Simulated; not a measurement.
**BNH₃ (doublet): correlated methods under varied settings at a displaced geometry (v2)**

Aim: run BNH₃ (doublet) at one geometry under a spread of methods and options, and see what each costs and gives.

The runs use an electronic-structure code, Gaussian basis; the settings change from run to run.

19 further runs of the same task are left out: 9 that didn't finish, 10 set aside as unsound or not needed. Runs told in other sessions of the task aren't counted.

## Step 1: The system

The geometry is a PBE0/def2-TZVP stationary point (not a proven minimum) with its atoms shifted at random (size 0.100 Å).

5 atoms, charge 0, spin multiplicity 2.

Atoms are counted from 1 here; the program's logs count them from 0.

Bond lengths: B1–N2 1.327 Å, B1–H3 1.194 Å, B1–H4 1.281 Å, N2–H5 1.073 Å. Angles: N2–B1–H3 118.0°, N2–B1–H4 120.2°, H3–B1–H4 120.4°, B1–N2–H5 166.2°.

As a file:

```
B     0.0902    0.0277    0.7034
N    -0.0746   -0.0318   -0.6120
H     0.0020    1.0942    1.2320
H     0.0851   -1.0453    1.4038
H    -0.0180    0.0954   -1.6763
```

## Step 2: HF (UHF)/cc-pVDZ

in.yaml

```yaml
crystal:
  periodic: [false, false, false]
  atoms:
    - {symbol: B, position_ang: [0.090245, 0.027725, 0.703444]}
    - {symbol: N, position_ang: [-0.074630, -0.031778, -0.611996]}
    - {symbol: H, position_ang: [0.001991, 1.094205, 1.231968]}
    - {symbol: H, position_ang: [0.085099, -1.045341, 1.403791]}
    - {symbol: H, position_ang: [-0.017959, 0.095363, -1.676265]}
basis:
  gaussian: {orbitals: cc-pVDZ}
magnetization: {spin_polarized: true, initial_magnetization: 1}
hamiltonian: {xc: hf, pseudopotentials: {relativity: scalar}}
scf: {lower_state_search: off}
output: {forces: true, orbitals: {seedname: orbitals}}
```

On the command line:

```sh
dft run in.yaml --threads 1 --pin off --events-out ev --progress --plain --max-ram 2393MiB
```

What it wrote:

```text
Functional definition: HF
  name "HF"
  cite "Fock, Z. Phys. 61, 126 (1930) doi:10.1007/BF01340294"
  parent pbe
  exchange = exact_x
  correlation = 0
these checks for a lower state are left out or cut short: stability, starts, cluster_reference, orbital_swaps, neighbouring_geometries, increment
399 factors; integrals over basis functions are off by at most 7.3e-4 eV
mean field evaluation 1: about -2197.9891 eV, gradient 1.9e1 eV
mean field evaluation 2: about -2197.9894 eV, gradient 1.9e1 eV
mean field evaluation 4: about -2200.3921 eV, gradient 3.0e0 eV
mean field evaluation 8: about -2200.6281 eV, gradient 2.5e-1 eV
mean field -2200.62979614 eV, -80.8716533678 hartree, gradient 3.4e-6 eV, S^2 0.778328; 0 other end points of the search recorded, 0 dependent functions left out
the calculation of the forces begins
reference -2200.62979614 eV, -80.8716533678 hartree; 8, 7 occupied and 35, 36 virtual orbitals, 399 factors
Total energy: -2200.62979614 eV, -80.8716533678 hartree
Relativity: scalar
Atom 0 at     0.090245     0.027725     0.703444 Å, force    -0.549760    -1.271401     2.451213 eV/Å
Atom 1 at    -0.074630    -0.031778    -0.611996 Å, force     0.071659     0.109600    -5.135504 eV/Å
Atom 2 at     0.001991     1.094205     1.231968 Å, force     0.284887     0.268751     0.199136 eV/Å
Atom 3 at     0.085099    -1.045341     1.403791 Å, force     0.281922     1.256206    -0.925578 eV/Å
Atom 4 at    -0.017959     0.095363    -1.676265 Å, force    -0.088709    -0.363156     3.410733 eV/Å
Dipole moment:     0.054359     0.050625    -0.423560 e Å
Checks for a lower state left out: stability, starts, cluster_reference, orbital_swaps, neighbouring_geometries, increment
```

Wall time 0.24 s (1 thread of INTEL XEON PLATINUM 8581C at 2.10GHz, shared host).

From the report: ⟨S²⟩ of the determinant 0.778 (pure doublet: 0.75).

## Step 3: BCCD(T) on ROHF/cc-pVDZ

Edit in.yaml of step 2 so:

```diff
@@ -10,5 +10,3 @@
   gaussian: {orbitals: cc-pVDZ}
-magnetization: {spin_polarized: true, initial_magnetization: 1}
-hamiltonian: {xc: hf, pseudopotentials: {relativity: scalar}}
-scf: {lower_state_search: off}
-output: {forces: true, orbitals: {seedname: orbitals}}
+magnetization: {spin_polarized: false, initial_magnetization: 1}
+correlation: {method: bccd_t, electrons: outside_noble_gas, diis_vectors: 4}
```

The command is unchanged.

What it wrote, shortened:

```text
Functional definition: HF
  name "HF"
  cite "Fock, Z. Phys. 61, 126 (1930) doi:10.1007/BF01340294"
  parent pbe
[...]
399 factors; integrals over basis functions are off by at most 7.3e-4 eV
[...]
mean field -2199.53641190 eV, -80.8314722381 hartree, gradient 2.2e-6 eV, S^2 0.750000; 3 other end points of the search recorded, 0 dependent functions left out
[...]
determinant -2199.53641190 eV, -80.8314722381 hartree, with singles and doubles -2206.84923554 eV, -81.1002135498 hartree
determinant -2197.78537612 eV, -80.7671228600 hartree, with singles and doubles -2204.65031933 eV, -81.0194048697 hartree
2 core orbitals not correlated: weight in the atoms' cores, before any rotation towards them, 1.000 or more for the frozen orbitals, at most 0.000 for the correlated occupied ones
reference -2199.53641190 eV, -80.8314722381 hartree; 6, 5 occupied and 35, 36 virtual orbitals, 399 factors
second order -6.27890059 eV of doubles, -0.09079900 eV of singles
cycle   1  -7.29359843 eV  change    1.9e-2 eV  update   1.1e-2
[...]
cycle  11  -7.29213069 eV  change   -5.2e-6 eV  update   1.3e-5
perturbative correction -0.22935201 eV, -0.0084285311 hartree
Total energy: -2207.05789460 eV, -81.1078816291 hartree
```

It took 1.6 s on 1 thread of INTEL XEON PLATINUM 8581C at 2.10GHz, shared host.

From the report: correlation -7.5215 eV; largest double amplitude 0.06.

## Step 4: CASCI(3,4)/STO-3G

Edit in.yaml of step 3 so:

```diff
@@ -9,4 +9,4 @@
 basis:
-  gaussian: {orbitals: cc-pVDZ}
+  gaussian: {orbitals: STO-3G}
 magnetization: {spin_polarized: false, initial_magnetization: 1}
-correlation: {method: bccd_t, electrons: outside_noble_gas, diis_vectors: 4}
+correlation: {active_space: {window: {electrons: 3, orbitals: 4}, fixed_orbitals: true, states: [{multiplicity: 2, weights: [0.5, 1, 1, 0.5]}], root: 0}}
```

Launched as before.

What it wrote:

```text
Functional definition: HF
  name "HF"
  cite "Fock, Z. Phys. 61, 126 (1930) doi:10.1007/BF01340294"
  parent pbe
  exchange = exact_x
  correlation = 0
206 factors; integrals over basis functions are off by at most 4.0e-8 eV
mean field evaluation 1: about -2169.8445 eV, gradient 1.5e1 eV
mean field evaluation 2: about -2169.8637 eV, gradient 1.5e1 eV
mean field evaluation 4: about -2171.3423 eV, gradient 1.7e0 eV
mean field evaluation 8: about -2171.3705 eV, gradient 3.3e-2 eV
mean field -2171.37053445 eV, -79.7963953333 hartree, gradient 2.3e-6 eV, S^2 0.750000; 0 other end points of the search recorded, 0 dependent functions left out
reference -2171.37053445 eV, -79.7963953333 hartree; 8, 7 occupied and 5, 6 virtual orbitals, 206 factors
state -2171.76326128 eV, -79.8108277779 hartree
state -2169.19159796 eV, -79.7163208941 hartree
state -2162.75057985 eV, -79.4796178445 hartree
state -2162.50923782 eV, -79.4707486886 hartree
Total energy: -2171.76326128 eV, -79.8108277779 hartree
```

It took 0.06 s on 1 thread of INTEL XEON PLATINUM 8581C at 2.10GHz, shared host.

From the report: 24 determinants; active occupations (of the averaged states) 1.31, 1.17, 0.51, 0.00.

## Step 5: BCCD(T) on UHF/cc-pVDZ

in.yaml

```yaml
crystal:
  periodic: [false, false, false]
  atoms:
    - {symbol: B, position_ang: [0.090245, 0.027725, 0.703444]}
    - {symbol: N, position_ang: [-0.074630, -0.031778, -0.611996]}
    - {symbol: H, position_ang: [0.001991, 1.094205, 1.231968]}
    - {symbol: H, position_ang: [0.085099, -1.045341, 1.403791]}
    - {symbol: H, position_ang: [-0.017959, 0.095363, -1.676265]}
basis:
  gaussian: {orbitals: cc-pVDZ}
magnetization: {spin_polarized: true, initial_magnetization: 1}
correlation: {method: bccd_t, electrons: valence, diis_vectors: 12}
scf: {lower_state_search: off}
```

The command is unchanged.

What it wrote, shortened:

```text
Functional definition: HF
  name "HF"
  cite "Fock, Z. Phys. 61, 126 (1930) doi:10.1007/BF01340294"
  parent pbe
[...]
399 factors; integrals over basis functions are off by at most 7.3e-4 eV
[...]
mean field -2199.70848082 eV, -80.8377956540 hartree, gradient 3.4e-6 eV, S^2 0.778313; 0 other end points of the search recorded, 0 dependent functions left out
2 core orbitals not correlated: weight in the atoms' cores, before any rotation towards them, 1.000 or more for the frozen orbitals, at most 0.000 for the correlated occupied ones
reference -2199.70848082 eV, -80.8377956540 hartree; 6, 5 occupied and 35, 36 virtual orbitals, 399 factors
second order -6.20886391 eV of doubles, -0.00000000 eV of singles
cycle   1  -6.80678514 eV  change   -6.0e-1 eV  update   7.5e-2
[...]
cycle  15  -7.12058046 eV  change    6.9e-7 eV  update   3.4e-6
perturbative correction -0.22931397 eV, -0.0084271331 hartree
Total energy: -2207.05837524 eV, -81.1078992923 hartree
Checks for a lower state left out: stability, starts, cluster_reference, orbital_swaps, neighbouring_geometries, increment
```

Wall time 1 s (1 thread of INTEL XEON PLATINUM 8581C at 2.10GHz, shared host).

From the report: ⟨S²⟩ of the determinant 0.778 (pure doublet: 0.75); correlation -7.3499 eV; largest double amplitude 0.06.

## Step 6: CCSD/cc-pVDZ

Edit in.yaml of step 5 so:

```diff
@@ -9,5 +9,5 @@
 basis:
-  gaussian: {orbitals: cc-pVDZ}
-magnetization: {spin_polarized: true, initial_magnetization: 1}
-correlation: {method: bccd_t, electrons: valence, diis_vectors: 12}
-scf: {lower_state_search: off}
+  gaussian: {orbitals: cc-pVDZ, point_charges: [{charge: 1.00, position_ang: [4.194, -0.732, -0.172]}]}
+magnetization: {spin_polarized: false, initial_magnetization: 1}
+hamiltonian: {xc: {name: B3LYP}}
+correlation: {method: ccsd, electrons: outside_noble_gas}
```

Same command.

What it wrote, shortened:

```text
Functional definition: B3LYP
  name "B3LYP"
  cite "Stephens, Devlin, Chabalowski & Frisch, J. Phys. Chem. 98, 11623 (1994) doi:10.1021/j100096a001"
  cite "Becke, Phys. Rev. A 38, 3098 (1988) doi:10.1103/PhysRevA.38.3098"
  cite "Lee, Yang & Parr, Phys. Rev. B 37, 785 (1988) doi:10.1103/PhysRevB.37.785"
  cite "Vosko, Wilk & Nusair, Can. J. Phys. 58, 1200 (1980) doi:10.1139/p80-159"
[...]
399 factors; integrals over basis functions are off by at most 7.3e-4 eV
[...]
mean field -2213.73589046 eV, -81.3532934504 hartree, gradient 1.6e-6 eV, S^2 0.750000; 0 other end points of the search recorded, 0 dependent functions left out
[...]
2 core orbitals not correlated: weight in the atoms' cores, before any rotation towards them, 1.000 or more for the frozen orbitals, at most 0.000 for the correlated occupied ones
reference -2199.07135543 eV, -80.8143817280 hartree; 6, 5 occupied and 35, 36 virtual orbitals, 399 factors
second order -6.96798840 eV of doubles, -0.37125082 eV of singles
cycle   1  -7.45128922 eV  change   -1.1e-1 eV  update   7.8e-2
[...]
cycle  11  -7.78101578 eV  change    3.1e-7 eV  update   1.2e-5
Total energy: -2206.85237121 eV, -81.1003287836 hartree
```

Wall time 1.2 s (1 thread of INTEL XEON PLATINUM 8581C at 2.10GHz, shared host).

From the report: correlation -7.7810 eV; T1 0.020; largest double amplitude 0.07. The orbitals are Kohn-Sham ones, so correlation energy and T1 don't compare with those on Hartree-Fock orbitals.

## Step 7: All runs side by side

Where basis and cores are those of an earlier UCCSDT(Q)/cc-pVDZ run (-2207.1017 eV), and the records show the same count of frozen orbitals and kind of state, the miss against it is given; a blank cell means that this couldn't be shown.

```
                                                  level         correlated  functions  energy (eV)  from UCCSDT(Q) (meV)    time
                      HF (UHF)/cc-pVDZ (relativity set)                            43   -2200.6298                        0.24 s
                                BCCD(T) on ROHF/cc-pVDZ  outside noble gas         43   -2207.0579                  43.8   1.6 s
          CASCI(3,4)/STO-3G (lowest root of an average)                            13   -2171.7633                        0.06 s
                                 BCCD(T) on UHF/cc-pVDZ            valence         43   -2207.0584                  43.3     1 s
CCSD/cc-pVDZ (beside a point charge, on B3LYP orbitals)  outside noble gas         43   -2206.8524                         1.2 s
```

## Step 8: Summary of results

| quantity | value |
| --- | --- |
| runs | 5 |
| quickest | CASCI(3,4)/STO-3G (lowest root of an average), 0.06 s |
| slowest | BCCD(T) on ROHF/cc-pVDZ, 1.6 s |

**Reading.** Total energies in different bases, with other cores or another treatment of relativity can't be set against each other. BCCD(T) on ROHF/cc-pVDZ took 27 times as long as CASCI(3,4)/STO-3G (lowest root of an average); the jobs differ in more than the method. Among the correlated runs with a miss given, it spans +43 to +44 meV.

Hardware used for the timed runs behind this: one thread of Intel Xeon Platinum 8581C. The machines were shared with other jobs. The program was a development build.
